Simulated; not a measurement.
# CH2Li (doublet): wB97M-V, B2PLYP over a scan of the distance C1–H3, 6-31G, part 3 of 3

Gaussian basis; 6-31G, all electrons in the functionals, frozen cores in the correlation of double hybrids and RPA. Earlier steps stand in the parts before.

## (16) B2PLYP, 1.226 Å

The input, in.yaml:

```yaml
crystal:
  periodic: [false, false, false]
  atoms:
    - {symbol: C, position_ang: [0.000000, -0.004825, 0.564348]}
    - {symbol: Li, position_ang: [0.000000, -0.004825, -1.344667]}
    - {symbol: H, position_ang: [0.000000, 0.971713, 1.305596]}
    - {symbol: H, position_ang: [0.000000, -0.880985, 1.229403]}
basis:
  gaussian: {orbitals: 6-31G}
magnetization: {spin_polarized: true, initial_magnetization: 1}
hamiltonian: {xc: {name: B2PLYP}}
correlation: {electrons: outside_noble_gas}
```

The run is started by

```
$ dft run in.yaml --threads 1 --pin off --events-out ev --progress --plain --max-ram 2393MiB
```

The program printed, cut to the lines that bear on the results:

```text
Functional definition: B2PLYP
  name "B2PLYP"
  cite "Grimme, J. Chem. Phys. 124, 034108 (2006) doi:10.1063/1.2148954"
  cite "Becke, Phys. Rev. A 38, 3098 (1988) doi:10.1103/PhysRevA.38.3098"
  cite "Lee, Yang & Parr, Phys. Rev. B 37, 785 (1988) doi:10.1103/PhysRevB.37.785"
[...]
317 factors; integrals over basis functions are off by at most 2.8e-4 eV
[...]
mean field -1268.06876517 eV, -46.6006675921 hartree, gradient 1.0e-6 eV, S^2 0.755350; 1 other end points of the search recorded, 0 dependent functions left out
2 core orbitals not correlated: weight in the atoms' cores, before any rotation towards them, 1.000 or more for the frozen orbitals, at most 0.000 for the correlated occupied ones
reference -1268.06890176 eV, -46.6006726119 hartree; 4, 3 occupied and 16, 17 virtual orbitals, 317 factors
second order -2.83493525 eV of doubles, -0.00000000 eV of singles
Total energy: -1268.83433428 eV, -46.6288017380 hartree
```

Run time: 1.1 s. Hardware: 1 thread of Arm Neoverse V1, shared host.

From the report: ⟨S²⟩ of the determinant 0.755 (pure doublet: 0.75).

From 1.100 Å: +4.2 kcal/mol.

## (17) B2PLYP, 1.323 Å

The input, in.yaml:

```yaml
crystal:
  periodic: [false, false, false]
  atoms:
    - {symbol: C, position_ang: [0.000000, -0.008539, 0.561528]}
    - {symbol: Li, position_ang: [0.000000, -0.008539, -1.347487]}
    - {symbol: H, position_ang: [0.000000, 1.045262, 1.361423]}
    - {symbol: H, position_ang: [0.000000, -0.884699, 1.226583]}
basis:
  gaussian: {orbitals: 6-31G}
magnetization: {spin_polarized: true, initial_magnetization: 1}
hamiltonian: {xc: {name: B2PLYP}}
correlation: {electrons: outside_noble_gas}
```

Same command.

The program printed, cut to the lines that bear on the results:

```text
Functional definition: B2PLYP
  name "B2PLYP"
  cite "Grimme, J. Chem. Phys. 124, 034108 (2006) doi:10.1063/1.2148954"
  cite "Becke, Phys. Rev. A 38, 3098 (1988) doi:10.1103/PhysRevA.38.3098"
  cite "Lee, Yang & Parr, Phys. Rev. B 37, 785 (1988) doi:10.1103/PhysRevB.37.785"
[...]
317 factors; integrals over basis functions are off by at most 2.8e-4 eV
[...]
mean field -1267.73685315 eV, -46.5884700504 hartree, gradient 9.9e-6 eV, S^2 0.756279; 1 other end points of the search recorded, 0 dependent functions left out
2 core orbitals not correlated: weight in the atoms' cores, before any rotation towards them, 1.000 or more for the frozen orbitals, at most 0.000 for the correlated occupied ones
reference -1267.73699100 eV, -46.5884751162 hartree; 4, 3 occupied and 16, 17 virtual orbitals, 317 factors
second order -2.89519517 eV of doubles, -0.00000000 eV of singles
Total energy: -1268.51869370 eV, -46.6172021605 hartree
```

Run time: 0.99 s. Hardware: 1 thread of Arm Neoverse V1, shared host.

From the report: ⟨S²⟩ of the determinant 0.756 (pure doublet: 0.75).

From 1.100 Å: +11.5 kcal/mol.

## (18) B2PLYP, 1.555 Å

The input, in.yaml:

```yaml
crystal:
  periodic: [false, false, false]
  atoms:
    - {symbol: C, position_ang: [0.000000, -0.017423, 0.554785]}
    - {symbol: Li, position_ang: [0.000000, -0.017423, -1.354230]}
    - {symbol: H, position_ang: [0.000000, 1.221172, 1.494949]}
    - {symbol: H, position_ang: [0.000000, -0.893583, 1.219840]}
basis:
  gaussian: {orbitals: 6-31G}
magnetization: {spin_polarized: true, initial_magnetization: 1}
hamiltonian: {xc: {name: B2PLYP}}
correlation: {electrons: outside_noble_gas}
```

The command is unchanged.

The program printed, cut to the lines that bear on the results:

```text
Functional definition: B2PLYP
  name "B2PLYP"
  cite "Grimme, J. Chem. Phys. 124, 034108 (2006) doi:10.1063/1.2148954"
  cite "Becke, Phys. Rev. A 38, 3098 (1988) doi:10.1103/PhysRevA.38.3098"
  cite "Lee, Yang & Parr, Phys. Rev. B 37, 785 (1988) doi:10.1103/PhysRevB.37.785"
[...]
317 factors; integrals over basis functions are off by at most 2.7e-4 eV
[...]
mean field -1266.74184202 eV, -46.5519040659 hartree, gradient 6.7e-6 eV, S^2 0.765499; 0 other end points of the search recorded, 0 dependent functions left out
2 core orbitals not correlated: weight in the atoms' cores, before any rotation towards them, 1.000 or more for the frozen orbitals, at most 0.000 for the correlated occupied ones
reference -1266.74198275 eV, -46.5519092375 hartree; 4, 3 occupied and 16, 17 virtual orbitals, 317 factors
second order -3.03201458 eV of doubles, -0.00000000 eV of singles
Total energy: -1267.56062669 eV, -46.5819938473 hartree
```

Wall time 0.78 s (1 thread of Arm Neoverse V1, shared host).

From the report: ⟨S²⟩ of the determinant 0.765 (pure doublet: 0.75).

From 1.100 Å: +33.6 kcal/mol.

## (19) B2PLYP, 1.733 Å

The input, in.yaml:

```yaml
crystal:
  periodic: [false, false, false]
  atoms:
    - {symbol: C, position_ang: [0.000000, -0.024238, 0.549612]}
    - {symbol: Li, position_ang: [0.000000, -0.024238, -1.359403]}
    - {symbol: H, position_ang: [0.000000, 1.356138, 1.597396]}
    - {symbol: H, position_ang: [0.000000, -0.900398, 1.214667]}
basis:
  gaussian: {orbitals: 6-31G}
magnetization: {spin_polarized: true, initial_magnetization: 1}
hamiltonian: {xc: {name: B2PLYP}}
correlation: {electrons: outside_noble_gas}
```

The command is unchanged.

The program printed, cut to the lines that bear on the results:

```text
Functional definition: B2PLYP
  name "B2PLYP"
  cite "Grimme, J. Chem. Phys. 124, 034108 (2006) doi:10.1063/1.2148954"
  cite "Becke, Phys. Rev. A 38, 3098 (1988) doi:10.1103/PhysRevA.38.3098"
  cite "Lee, Yang & Parr, Phys. Rev. B 37, 785 (1988) doi:10.1103/PhysRevB.37.785"
[...]
317 factors; integrals over basis functions are off by at most 2.7e-4 eV
[...]
mean field -1265.98933630 eV, -46.5242499907 hartree, gradient 1.9e-6 eV, S^2 0.822390; 2 other end points of the search recorded, 0 dependent functions left out
2 core orbitals not correlated: weight in the atoms' cores, before any rotation towards them, 1.000 or more for the frozen orbitals, at most 0.000 for the correlated occupied ones
reference -1265.98947871 eV, -46.5242552240 hartree; 4, 3 occupied and 16, 17 virtual orbitals, 317 factors
second order -3.04459980 eV of doubles, -0.00000000 eV of singles
Total energy: -1266.81152065 eV, -46.5544647083 hartree
```

Run time: 1.1 s. Hardware: 1 thread of Arm Neoverse V1, shared host.

From the report: ⟨S²⟩ of the determinant 0.822 (pure doublet: 0.75).

From 1.100 Å: +50.9 kcal/mol.

## (20) B2PLYP, 2.063 Å

The input, in.yaml:

```yaml
crystal:
  periodic: [false, false, false]
  atoms:
    - {symbol: C, position_ang: [0.000000, -0.036874, 0.540021]}
    - {symbol: Li, position_ang: [0.000000, -0.036874, -1.368994]}
    - {symbol: H, position_ang: [0.000000, 1.606355, 1.787325]}
    - {symbol: H, position_ang: [0.000000, -0.913034, 1.205076]}
basis:
  gaussian: {orbitals: 6-31G}
magnetization: {spin_polarized: true, initial_magnetization: 1}
hamiltonian: {xc: {name: B2PLYP}}
correlation: {electrons: outside_noble_gas}
```

Same command.

The program printed, cut to the lines that bear on the results:

```text
Functional definition: B2PLYP
  name "B2PLYP"
  cite "Grimme, J. Chem. Phys. 124, 034108 (2006) doi:10.1063/1.2148954"
  cite "Becke, Phys. Rev. A 38, 3098 (1988) doi:10.1103/PhysRevA.38.3098"
  cite "Lee, Yang & Parr, Phys. Rev. B 37, 785 (1988) doi:10.1103/PhysRevB.37.785"
[...]
317 factors; integrals over basis functions are off by at most 2.8e-4 eV
[...]
mean field -1265.02850744 eV, -46.4889401813 hartree, gradient 7.2e-6 eV, S^2 1.248542; 3 other end points of the search recorded, 0 dependent functions left out
2 core orbitals not correlated: weight in the atoms' cores, before any rotation towards them, 1.000 or more for the frozen orbitals, at most 0.000 for the correlated occupied ones
reference -1265.02865150 eV, -46.4889454754 hartree; 4, 3 occupied and 16, 17 virtual orbitals, 317 factors
second order -2.46505370 eV of doubles, -0.00000000 eV of singles
Total energy: -1265.69421600 eV, -46.5134045195 hartree
```

Wall time 1.8 s (1 thread of Arm Neoverse V1, shared host).

From the report: ⟨S²⟩ of the determinant 1.249 (pure doublet: 0.75).

From 1.100 Å: +76.6 kcal/mol.

## (21) B2PLYP, 2.447 Å

The input, in.yaml:

```yaml
crystal:
  periodic: [false, false, false]
  atoms:
    - {symbol: C, position_ang: [0.000000, -0.051577, 0.528860]}
    - {symbol: Li, position_ang: [0.000000, -0.051577, -1.380155]}
    - {symbol: H, position_ang: [0.000000, 1.897517, 2.008333]}
    - {symbol: H, position_ang: [0.000000, -0.927737, 1.193915]}
basis:
  gaussian: {orbitals: 6-31G}
magnetization: {spin_polarized: true, initial_magnetization: 1}
hamiltonian: {xc: {name: B2PLYP}}
correlation: {electrons: outside_noble_gas}
```

The command is unchanged.

The program printed, cut to the lines that bear on the results:

```text
Functional definition: B2PLYP
  name "B2PLYP"
  cite "Grimme, J. Chem. Phys. 124, 034108 (2006) doi:10.1063/1.2148954"
  cite "Becke, Phys. Rev. A 38, 3098 (1988) doi:10.1103/PhysRevA.38.3098"
  cite "Lee, Yang & Parr, Phys. Rev. B 37, 785 (1988) doi:10.1103/PhysRevB.37.785"
[...]
317 factors; integrals over basis functions are off by at most 2.8e-4 eV
[...]
mean field -1264.55398506 eV, -46.4715018054 hartree, gradient 1.1e-6 eV, S^2 1.559629; 4 other end points of the search recorded, 0 dependent functions left out
2 core orbitals not correlated: weight in the atoms' cores, before any rotation towards them, 1.000 or more for the frozen orbitals, at most 0.000 for the correlated occupied ones
reference -1264.55413200 eV, -46.4715072055 hartree; 4, 3 occupied and 16, 17 virtual orbitals, 317 factors
second order -2.14136504 eV of doubles, -0.00000000 eV of singles
Total energy: -1265.13230056 eV, -46.4927545082 hartree
```

Run time: 2.3 s. Hardware: 1 thread of Arm Neoverse V1, shared host.

From the report: ⟨S²⟩ of the determinant 1.560 (pure doublet: 0.75). The determinant is far from a pure spin state, so its energy mixes those of several spin states (harmless only where they are near-degenerate, as at dissociation).

From 1.100 Å: +89.6 kcal/mol.

## (22) B2PLYP, 2.931 Å

The input, in.yaml:

```yaml
crystal:
  periodic: [false, false, false]
  atoms:
    - {symbol: C, position_ang: [0.000000, -0.070110, 0.514793]}
    - {symbol: Li, position_ang: [0.000000, -0.070110, -1.394222]}
    - {symbol: H, position_ang: [0.000000, 2.264502, 2.286896]}
    - {symbol: H, position_ang: [0.000000, -0.946270, 1.179848]}
basis:
  gaussian: {orbitals: 6-31G}
magnetization: {spin_polarized: true, initial_magnetization: 1}
hamiltonian: {xc: {name: B2PLYP}}
correlation: {electrons: outside_noble_gas}
```

Launched as before.

The program printed, cut to the lines that bear on the results:

```text
Functional definition: B2PLYP
  name "B2PLYP"
  cite "Grimme, J. Chem. Phys. 124, 034108 (2006) doi:10.1063/1.2148954"
  cite "Becke, Phys. Rev. A 38, 3098 (1988) doi:10.1103/PhysRevA.38.3098"
  cite "Lee, Yang & Parr, Phys. Rev. B 37, 785 (1988) doi:10.1103/PhysRevB.37.785"
[...]
317 factors; integrals over basis functions are off by at most 2.8e-4 eV
[...]
mean field -1264.34658806 eV, -46.4638801061 hartree, gradient 2.5e-6 eV, S^2 1.702788; 7 other end points of the search recorded, 0 dependent functions left out
2 core orbitals not correlated: weight in the atoms' cores, before any rotation towards them, 1.000 or more for the frozen orbitals, at most 0.000 for the correlated occupied ones
reference -1264.34673961 eV, -46.4638856755 hartree; 4, 3 occupied and 16, 17 virtual orbitals, 317 factors
second order -2.02890136 eV of doubles, -0.00000000 eV of singles
Total energy: -1264.89454297 eV, -46.4840170779 hartree
```

It took 3.9 s on 1 thread of Arm Neoverse V1, shared host.

From the report: ⟨S²⟩ of the determinant 1.703 (pure doublet: 0.75). The determinant is far from a pure spin state, so its energy mixes those of several spin states (harmless only where they are near-degenerate, as at dissociation).

From 1.100 Å: +95.1 kcal/mol.

## (23) B2PLYP, 3.731 Å

The input, in.yaml:

```yaml
crystal:
  periodic: [false, false, false]
  atoms:
    - {symbol: C, position_ang: [0.000000, -0.100742, 0.491542]}
    - {symbol: Li, position_ang: [0.000000, -0.100742, -1.417473]}
    - {symbol: H, position_ang: [0.000000, 2.871090, 2.747330]}
    - {symbol: H, position_ang: [0.000000, -0.976902, 1.156597]}
basis:
  gaussian: {orbitals: 6-31G}
magnetization: {spin_polarized: true, initial_magnetization: 1}
hamiltonian: {xc: {name: B2PLYP}}
correlation: {electrons: outside_noble_gas}
```

The command is unchanged.

The program printed, cut to the lines that bear on the results:

```text
Functional definition: B2PLYP
  name "B2PLYP"
  cite "Grimme, J. Chem. Phys. 124, 034108 (2006) doi:10.1063/1.2148954"
  cite "Becke, Phys. Rev. A 38, 3098 (1988) doi:10.1103/PhysRevA.38.3098"
  cite "Lee, Yang & Parr, Phys. Rev. B 37, 785 (1988) doi:10.1103/PhysRevB.37.785"
[...]
318 factors; integrals over basis functions are off by at most 2.8e-4 eV
[...]
mean field -1264.26616692 eV, -46.4609246839 hartree, gradient 9.6e-6 eV, S^2 1.753856; 5 other end points of the search recorded, 0 dependent functions left out
2 core orbitals not correlated: weight in the atoms' cores, before any rotation towards them, 1.000 or more for the frozen orbitals, at most 0.000 for the correlated occupied ones
reference -1264.26632726 eV, -46.4609305763 hartree; 4, 3 occupied and 16, 17 virtual orbitals, 318 factors
second order -1.98999666 eV of doubles, -0.00000000 eV of singles
Total energy: -1264.80362636 eV, -46.4806759540 hartree
```

It took 4 s on 1 thread of Arm Neoverse V1, shared host.

From the report: ⟨S²⟩ of the determinant 1.754 (pure doublet: 0.75). The determinant is far from a pure spin state, so its energy mixes those of several spin states (harmless only where they are near-degenerate, as at dissociation).

From 1.100 Å: +97.2 kcal/mol.

## (24) Against the wave-function levels

The yardstick is full CI for this spin, exact in this basis with these frozen cores. It comes from earlier runs at the same points. Energies in kcal/mol, counted from 1.100 Å; blanks weren't run or aren't comparable.

| level | 0.885 Å | 0.991 Å | 1.100 Å | 1.226 Å | 1.323 Å | 1.555 Å | 1.733 Å | 2.063 Å | 2.447 Å | 2.931 Å | 3.731 Å |
| --- | --- | --- | --- | --- | --- | --- | --- | --- | --- | --- | --- |
| FCI | 29.9 | 6.7 | 0.0 | 3.3 | 9.9 | 29.6 | 44.2 | 65.2 | 79.2 | 85.9 | 88.1 |
| wB97M-V | 28.0 | 5.9 | 0.0 | 4.3 | 11.7 | 34.4 | 52.0 | 78.8 | 94.0 | 100.4 | 102.3 |
| B2PLYP | 28.2 | 6.0 | 0.0 | 4.2 | 11.5 | 33.6 | 50.9 | 76.6 | 89.6 | 95.1 | 97.2 |

Largest miss and mean time a point (FCI took 30 s a point; shared hosts):

| level | largest miss (kcal/mol) | where | time a point |
| --- | --- | --- | --- |
| wB97M-V | +14.8 | 2.447 Å | 6 s |
| B2PLYP | +11.4 | 2.063 Å | 1.7 s |

## (25) Results

What follows sums up all 3 parts.

```
             quantity                     value
span of the FCI curve             88.1 kcal/mol
largest miss, wB97M-V  +14.8 kcal/mol (2.447 Å)
 largest miss, B2PLYP  +11.4 kcal/mol (2.063 Å)
```

In words: Of the functionals, B2PLYP keep the smallest largest miss at the points compared (at most 11.4 kcal/mol) and wB97M-V strays most (14.8 kcal/mol, at 2.447 Å). wB97M-V, B2PLYP clearly break the spin symmetry at some points (⟨S²⟩ up to 1.00 above the pure value), so energy there is bought with a mixed spin. Functionals and the yardstick converge differently with the basis, so part of each miss in 6-31G is the basis.
